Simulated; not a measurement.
In DFT-HSE06 with PAW potentials, C in the diamond structure (Fd-3m) relaxes to a = 3.546 Å. C has 4 nearest neighbours from 1.54 Å (tetrahedral).

The Kohn–Sham gap is 5.33 eV (indirect). The valence maximum lies at Γ and the conduction minimum on the Γ–X line, 72 % of the way from Γ (6 equivalent valleys).

An equation-of-state fit gives a bulk modulus of 470 GPa.

Measured, for comparison: gap (eV) 5.48 [0 K or low temperature; as given in arXiv:1206.3780] against 5.33; a (Å) 3.553 [static lattice; 0 K; as given in Daniel Mejia-Rodriguez, S. B. Trickey, Physical review. B. (2018), arXiv:1807.09216] against 3.546; B₀ (GPa) 455 [static lattice; 0 K; as given in Daniel Mejia-Rodriguez, S. B. Trickey, Physical review. B. (2018), arXiv:1807.09216] against 470. The calculation is for a static lattice.

The HSE06 relaxation kept the symmetry of its start. The hybrid was solved on a 10×10×10 k-mesh, the path and, where they were found, the r²SCAN edge points; its band edges are the extreme levels among these.

Potentials: the later of the program's two PAW sets.
